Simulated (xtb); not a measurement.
xtb input (GFN1-xTB):

```bash
xtb mol.xyz --gfn 1 --sp --chrg 1 --uhf 1
```
mol.xyz:
```
2

Li    -0.00000000    -0.00000000    -1.52942300
F      0.00000000     0.00000000     0.50980767
```

Output:

```
-----------------------------------------------------------
     |                   =====================                   |
     |                           x T B                           |
     |                   =====================                   |
     |                         S. Grimme                         |
     |          Mulliken Center for Theoretical Chemistry        |
     |                    University of Bonn                     |
      -----------------------------------------------------------

   xtb is free software: you can redistribute it and/or modify it under
   the terms of the GNU Lesser General Public License as published by
   the Free Software Foundation, either version 3 of the License, or
   (at your option) any later version.

   xtb is distributed in the hope that it will be useful,
   but WITHOUT ANY WARRANTY; without even the implied warranty of
   MERCHANTABILITY or FITNESS FOR A PARTICULAR PURPOSE.  See the
   GNU Lesser General Public License for more details.

   Cite this work as:
   * C. Bannwarth, E. Caldeweyher, S. Ehlert, A. Hansen, P. Pracht,
     J. Seibert, S. Spicher, S. Grimme, WIREs Comput. Mol. Sci., 2020, 11,
     e01493. DOI: 10.1002/wcms.1493

   for GFN2-xTB:
   * C. Bannwarth, S. Ehlert and S. Grimme., J. Chem. Theory Comput., 2019,
     15, 1652-1671. DOI: 10.1021/acs.jctc.8b01176
   for GFN1-xTB:
   * S. Grimme, C. Bannwarth, P. Shushkov, J. Chem. Theory Comput., 2017,
     13, 1989-2009. DOI: 10.1021/acs.jctc.7b00118
   for GFN0-xTB:
   * P. Pracht, E. Caldeweyher, S. Ehlert, S. Grimme, ChemRxiv, 2019, preprint.
     DOI: 10.26434/chemrxiv.8326202.v1
   for GFN-FF:
   * S. Spicher and S. Grimme, Angew. Chem. Int. Ed., 2020, 59, 15665-15673.
     DOI: 10.1002/anie.202004239

   for ALPB and GBSA implicit solvation:
   * S. Ehlert, M. Stahn, S. Spicher, S. Grimme, J. Chem. Theory Comput.,
     2021, 17, 4250-4261. DOI: 10.1021/acs.jctc.1c00471

   for ddCOSMO and CPCM-X implicit solvation:
   * M. Stahn, S. Ehlert, S. Grimme, J. Phys. Chem. A,
     2023, XX, XXXX-XXXX. DOI: 10.1021/acs.jpca.3c04382

   for DFT-D4:
   * E. Caldeweyher, C. Bannwarth and S. Grimme, J. Chem. Phys., 2017,
     147, 034112. DOI: 10.1063/1.4993215
   * E. Caldeweyher, S. Ehlert, A. Hansen, H. Neugebauer, S. Spicher,
     C. Bannwarth and S. Grimme, J. Chem. Phys., 2019, 150, 154122.
     DOI: 10.1063/1.5090222
   * E. Caldeweyher, J.-M. Mewes, S. Ehlert and S. Grimme, Phys. Chem. Chem. Phys.
     2020, 22, 8499-8512. DOI: 10.1039/D0CP00502A

   for sTDA-xTB:
   * S. Grimme and C. Bannwarth, J. Chem. Phys., 2016, 145, 054103.
     DOI: 10.1063/1.4959605

   in the mass-spec context:
   * V. Asgeirsson, C. Bauer and S. Grimme, Chem. Sci., 2017, 8, 4879.
     DOI: 10.1039/c7sc00601b
   * J. Koopman and S. Grimme, ACS Omega 2019, 4, 12, 15120-15133.
     DOI: 10.1021/acsomega.9b02011

   for metadynamics refer to:
   * S. Grimme, J. Chem. Theory Comput., 2019, 155, 2847-2862
     DOI: 10.1021/acs.jctc.9b00143

   for SPH calculations refer to:
   * S. Spicher and S. Grimme, J. Chem. Theory Comput., 2021, 17, 1701-1714
     DOI: 10.1021/acs.jctc.0c01306

   for ONIOM refer to:
   * C. Plett, A. Katbashev, S. Ehlert, S. Grimme, M. Bursch,
     Phys. Chem. Chem. Phys., 2023, 25, 17860-17868. DOI: 10.1039/D3CP02178E

   for DIPRO refer to:
   * J. Kohn, N. Gildemeister, S. Grimme, D. Fazzi, A. Hansen,
     J. Chem. Phys., 2023, just accepted.

   for PTB refer to:
   * S. Grimme, M. Mueller, A. Hansen, J. Chem. Phys., 2023, 158, 124111.
     DOI: 10.1063/5.0137838

   with help from (in alphabetical order)
   P. Atkinson, C. Bannwarth, F. Bohle, G. Brandenburg, E. Caldeweyher
   M. Checinski, S. Dohm, S. Ehlert, S. Ehrlich, I. Gerasimov, C. Hölzer
   A. Katbashev, J. Kohn, J. Koopman, C. Lavigne, S. Lehtola, F. März, M. Müller,
   F. Musil, H. Neugebauer, J. Pisarek, C. Plett, P. Pracht, F. Pultar,
   J. Seibert, P. Shushkov, S. Spicher, M. Stahn, M. Steiner, T. Strunk,
   J. Stückrath, T. Rose, and J. Unsleber

   ID    Z sym.   atoms
    1    3 Li     1
    2    9 F      2

           -------------------------------------------------
          |                Calculation Setup                |
           -------------------------------------------------

           -------------------------------------------------
          |                 G F N 1 - x T B                 |
           -------------------------------------------------

        Reference                      10.1021/acs.jctc.7b00118
      * Hamiltonian:
        H0-scaling (s, p, d)           1.850000    2.250000    2.000000
        zeta-weighting                 0.000000
      * Dispersion:
        s8                             2.400000
        a1                             0.630000
        a2                             5.000000
        s9                             0.000000
      * Repulsion:
        kExp                           1.500000
        rExp                           1.000000
      * Coulomb:
        alpha                          2.000000
        third order                    atomic
        anisotropic                    false
      * Halogen bond correction:
        rad-scale                      1.300000
        damping                        0.440000

          ...................................................
          :                      SETUP                      :
          :.................................................:
          :  # basis functions                   8          :
          :  # atomic orbitals                   8          :
          :  # shells                            4          :
          :  # electrons                         7          :
          :  # halogen bonds                     0          :
          :  max. iterations                   250          :
          :  Hamiltonian                  GFN1-xTB          :
          :  restarted?                      false          :
          :  GBSA solvation                  false          :
          :  PC potential                    false          :
          :  electronic temp.          300.0000000     K    :
          :  accuracy                    1.0000000          :
          :  -> integral cutoff          0.2500000E+02      :
          :  -> integral neglect         0.1000000E-07      :
          :  -> SCF convergence          0.1000000E-05 Eh   :
          :  -> wf. convergence          0.2000000E-04 e    :
          :  Broyden damping             0.4000000          :
          :  net charge                          1          :
          :  unpaired electrons                  1          :
          ...................................................

 iter      E             dE          RMSdq      gap      omega  full diag
   1     -4.8727314 -0.487273E+01  0.120E+00    6.83       0.0  T
   2     -4.8756365 -0.290516E-02  0.481E-01    8.15       1.0  T
   3     -4.8761242 -0.487628E-03  0.394E-02    9.06       1.8  T
   4     -4.8761259 -0.171631E-05  0.239E-02    9.18       3.0  T
   5     -4.8761267 -0.847325E-06  0.474E-04    9.13     149.0  T
   6     -4.8761267 -0.402332E-09  0.105E-05    9.13    6720.5  T
   7     -4.8761267 -0.167866E-12  0.409E-06    9.13   17285.1  T

   *** convergence criteria satisfied after 7 iterations ***

         #    Occupation            Energy/Eh            Energy/eV
      -------------------------------------------------------------
         1        2.0000           -1.1709827             -31.8641
         2        1.6730           -0.8811485             -23.9773
         3        1.6635           -0.8811077             -23.9762
         4        1.6635           -0.8811077             -23.9762 (HOMO)
         5                         -0.5454487             -14.8424 (LUMO)
         6                         -0.4452200             -12.1151
         7                         -0.4452200             -12.1151
         8                         -0.3522848              -9.5862
      -------------------------------------------------------------
                  HL-Gap            0.3356591 Eh            9.1337 eV
             Fermi-level           -0.7968705 Eh          -21.6839 eV

 SCC (total)                   0 d,  0 h,  0 min,  0.001 sec
 SCC setup                      ...        0 min,  0.000 sec (  6.191%)
 Dispersion                     ...        0 min,  0.000 sec (  2.592%)
 classical contributions        ...        0 min,  0.000 sec (  1.035%)
 integral evaluation            ...        0 min,  0.000 sec ( 18.565%)
 iterations                     ...        0 min,  0.000 sec ( 47.409%)
 molecular gradient             ...        0 min,  0.000 sec ( 17.350%)
 printout                       ...        0 min,  0.000 sec (  6.322%)

         :::::::::::::::::::::::::::::::::::::::::::::::::::::
         ::                     SUMMARY                     ::
         :::::::::::::::::::::::::::::::::::::::::::::::::::::
         :: total energy              -4.875939954382 Eh    ::
         :: gradient norm              0.003656386945 Eh/a0 ::
         :: HOMO-LUMO gap              9.133747990203 eV    ::
         ::.................................................::
         :: SCC energy                -4.876126714475 Eh    ::
         :: -> electrostatic           0.131404564745 Eh    ::
         :: repulsion energy           0.000269304561 Eh    ::
         :: dispersion energy         -0.000082544468 Eh    ::
         :: halogen bond corr.         0.000000000000 Eh    ::
         :: add. restraining           0.000000000000 Eh    ::
         :: total charge               1.000000000000 e     ::
         :::::::::::::::::::::::::::::::::::::::::::::::::::::

           -------------------------------------------------
          |                Property Printout                |
           -------------------------------------------------

    * Orbital Energies and Occupations

         #    Occupation            Energy/Eh            Energy/eV
      -------------------------------------------------------------
         1        2.0000           -1.1709827             -31.8641
         2        1.6730           -0.8811485             -23.9773
         3        1.6635           -0.8811077             -23.9762
         4        1.6635           -0.8811077             -23.9762 (HOMO)
         5                         -0.5454487             -14.8424 (LUMO)
         6                         -0.4452200             -12.1151
         7                         -0.4452200             -12.1151
         8                         -0.3522848              -9.5862
      -------------------------------------------------------------
                  HL-Gap            0.3356591 Eh            9.1337 eV
             Fermi-level           -0.7968705 Eh          -21.6839 eV

  Mulliken/CM5 charges         n(s)   n(p)   n(d)
     1Li    0.91797  0.96254   0.011  0.071  0.000
     2F     0.08203  0.03746   1.951  4.967  0.000

Wiberg/Mayer (AO) data.
largest (>0.10) Wiberg bond orders for each atom

 ---------------------------------------------------------------------------
     #   Z sym  total        # sym  WBO       # sym  WBO       # sym  WBO
 ---------------------------------------------------------------------------
     1   3 Li   0.152 --     2 F    0.152
     2   9 F    0.152 --     1 Li   0.152
 ---------------------------------------------------------------------------

 dipole moment from electron density (au)
     X       Y       Z
  -0.0000   0.0000  -2.7737  total (Debye):    7.050

           -------------------------------------------------
          | TOTAL ENERGY               -4.875939954382 Eh   |
          | GRADIENT NORM               0.003656386945 Eh/α |
          | HOMO-LUMO GAP               9.133747990203 eV   |
           -------------------------------------------------

------------------------------------------------------------------------
Note: The following floating-point exceptions are signalling: IEEE_DENORMAL
normal termination of xtb
------------------------------------------------------------------------
 total:
 SCF:
```
